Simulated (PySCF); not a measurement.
# NH3 (ammonia): PBE0/def2-TZVPPD

What is the energy change on altering one bond length of NH3 (ammonia) at PBE0/def2-TZVPPD? Input form: a Python script.

The calculation is run with PySCF 2.14.0.

3 further runs of the same task are left out: 3 set aside as unsound or not needed.

**Experimental background.**

NIST CCCBDB quotes, for the gas: dipole moment 1.47 D.

How close the calculation comes is told below.

**1. The system as given**

NH3: 4 atoms, total charge 0, spin state singlet. SMILES: `N`. Geometry: relaxed at PBE0-D4/def2-TZVP.

Bond lengths: N1–H2 1.013 Å, N1–H3 1.013 Å, N1–H4 1.013 Å. Angles: H2–N1–H3 107.1°, H2–N1–H4 107.1°, H3–N1–H4 107.1°.

**2. The energy at PBE0/def2-TZVPPD**

The input, run.py:

```python
from pyscf import gto, dft

system = gto.M(
    atom=[
    ('N', (-0.069910, 0.249470, 0.110930)),
    ('H', (0.490470, -0.301820, 0.749180)),
    ('H', (-0.887480, -0.301940, -0.118910)),
    ('H', (0.466920, 0.354280, -0.741200)),
],
    verbose=3,
    max_memory=1860,
    charge=0,
    basis='def2-tzvppd',
)

ks = dft.RKS(system, xc='pbe0')
ks.conv_tol = 1e-10
ks.grids.level = 5
ks.kernel()
if not ks.converged:
    ks = ks.newton().run(ks.mo_coeff, ks.mo_occ)

energy = ks.e_tot
print('E = %.10f Eh' % energy)
```

Run with:

```sh
OMP_NUM_THREADS=1 python run.py
```

The program printed:

```text
converged SCF energy = -56.5172553679367
E = -56.5172553679 Eh
```

Run time: 4.2 s. Hardware: 1 thread of Arm Neoverse V2, shared host; peak memory 0.4 GiB.

**3. The distorted shape**

The input, calc.py:

```python
from pyscf import gto, dft

system = gto.M(
    atom='''
N     -0.338349     0.197060     0.537033
H      0.222031    -0.354230     1.175283
H     -1.155919    -0.354350     0.307193
H      0.466920     0.354280    -0.741200
''',
    max_memory=1860,
    verbose=4,
    spin=0,
    basis='def2-tzvppd',
)

mf = dft.RKS(system)
mf.xc = 'pbe0'
mf.conv_tol = 1e-10
mf.grids.level = 5
mf.kernel()
if not mf.converged:
    mf = mf.newton().run(mf.mo_coeff, mf.mo_occ)

e_tot = mf.e_tot
print(f'total energy: {e_tot:.8f} hartree')
```

Run with:

```sh
OMP_NUM_THREADS=1 python calc.py
```

The program printed:

```text
PySCF version 2.14.0

[INPUT] num. atoms = 4
[INPUT] num. electrons = 10
[INPUT] charge = 0
[INPUT] spin (= nelec alpha-beta = 2S) = 0
[INPUT] symmetry False subgroup None
[INPUT] Mole.unit = angstrom
[INPUT] Symbol           X                Y                Z      unit          X                Y                Z       unit  Magmom
[INPUT]  1 N     -0.338349000000   0.197060000000   0.537033000000 AA   -0.639386944520   0.372389430107   1.014845289854 Bohr   0.0
[INPUT]  2 H      0.222031000000  -0.354230000000   1.175283000000 AA    0.419577781163  -0.669397685105   2.220962988857 Bohr   0.0
[INPUT]  3 H     -1.155919000000  -0.354350000000   0.307193000000 AA   -2.184370332181  -0.669624452240   0.580510637384 Bohr   0.0
[INPUT]  4 H      0.466920000000   0.354280000000  -0.741200000000 AA    0.882350922082   0.669492171411  -1.400665003528 Bohr   0.0

nuclear repulsion = 10.5944755585626
number of shells = 34
number of NR pGTOs = 109
number of NR cGTOs = 88
basis = def2-tzvppd
ecp = {}

******** <class 'pyscf.dft.rks.RKS'> ********
method = RKS
initial guess = minao
damping factor = 0
level_shift factor = 0
DIIS = <class 'pyscf.scf.diis.CDIIS'>
diis_start_cycle = 1
diis_space = 8
diis_damp = 0
SCF conv_tol = 1e-10
SCF conv_tol_grad = None
SCF max_cycles = 50
direct_scf = True
direct_scf_tol = 1e-13
XC library pyscf.dft.libxc version 7.0.0
    S. Lehtola, C. Steigemann, M. J.T. Oliveira, and M. A.L. Marques.,  SoftwareX 7, 1–5 (2018)
XC functionals = pbe0
radial grids:
    Treutler-Ahlrichs [JCP 102, 346 (1995); DOI:10.1063/1.469408] (M4) radial grids

becke partition: Becke, JCP 88, 2547 (1988); DOI:10.1063/1.454033
pruning grids: <function nwchem_prune>
grids dens level: 5
symmetrized grids: False
atomic radii adjust function: <function treutler_atomic_radii_adjust>
small_rho_cutoff = 0
Set gradient conv threshold to 1e-05
Initial guess from minao.
tot grids = 112736
init E= -56.1879600483234
  HOMO = -0.307914363951042  LUMO = -0.0732908208378547  gap/eV = 6.38443
cycle= 1 E= -56.3936312232981  delta_E= -0.206  |g|= 0.362  |ddm|= 1.06
  HOMO = -0.184659789530322  LUMO = -0.0205347357258745  gap/eV = 4.46607
cycle= 2 E= -56.3151275512747  delta_E= 0.0785  |g|= 0.67  |ddm|= 0.576
  HOMO = -0.281075631726189  LUMO = -0.0482331452063889  gap/eV = 6.33597
cycle= 3 E= -56.4309767320356  delta_E= -0.116  |g|= 0.0223  |ddm|= 0.35
  HOMO = -0.281491591547088  LUMO = -0.0431656615721963  gap/eV = 6.48518
cycle= 4 E= -56.4310785484309  delta_E= -0.000102  |g|= 0.00658  |ddm|= 0.0127
  HOMO = -0.282099119187961  LUMO = -0.0432681549859879  gap/eV = 6.49892
cycle= 5 E= -56.4310882023493  delta_E= -9.65e-06  |g|= 0.000469  |ddm|= 0.00347
  HOMO = -0.282186545984516  LUMO = -0.0432948211374438  gap/eV = 6.50057
cycle= 6 E= -56.4310882716704  delta_E= -6.93e-08  |g|= 7.45e-05  |ddm|= 0.000441
  HOMO = -0.282193022307098  LUMO = -0.0432987313359021  gap/eV = 6.50064
cycle= 7 E= -56.4310882734055  delta_E= -1.74e-09  |g|= 2.05e-05  |ddm|= 7.96e-05
  HOMO = -0.282191400949358  LUMO = -0.0432954799458543  gap/eV = 6.50069
cycle= 8 E= -56.4310882735196  delta_E= -1.14e-10  |g|= 6.83e-06  |ddm|= 2.25e-05
  HOMO = -0.282191062052576  LUMO = -0.0432962668395902  gap/eV = 6.50066
cycle= 9 E= -56.4310882735371  delta_E= -1.75e-11  |g|= 5.72e-07  |ddm|= 5.72e-06
  HOMO = -0.282191051628431  LUMO = -0.0432961775795135  gap/eV = 6.50066
Extra cycle  E= -56.4310882735372  delta_E= -7.11e-14  |g|= 1.78e-07  |ddm|= 1.26e-06
converged SCF energy = -56.4310882735372
total energy: -56.43108827 hartree
```

Run time: 5.1 s. Hardware: 1 thread of Arm Neoverse V2, shared host; peak memory 0.4 GiB.

**4. Outcome**

Level: PBE0/def2-TZVPPD.

```
                                                         quantity         value
                                        first shape: total energy  -56.51726 Eh
                                       first shape: dipole moment        1.51 D
                                         first shape: HOMO energy      -7.69 eV
                                         first shape: LUMO energy       0.35 eV
                                       first shape: HOMO–LUMO gap       8.05 eV
                                    distorted shape: total energy  -56.43109 Eh
                                   distorted shape: dipole moment        1.41 D
                                     distorted shape: HOMO energy      -7.68 eV
                                     distorted shape: LUMO energy      -1.18 eV
                                   distorted shape: HOMO–LUMO gap       6.50 eV
energy change with the N1–H4 bond stretched from 1.013 to 1.519 Å      2.345 eV
```

**Reading.** With the N1–H4 bond stretched from 1.013 to 1.519 Å the energy rises by 2.34 eV (226 kJ/mol). The measured dipole moment is 1.47 D (NIST CCCBDB); the computed value is 0.04 D (2.6 %) too high.
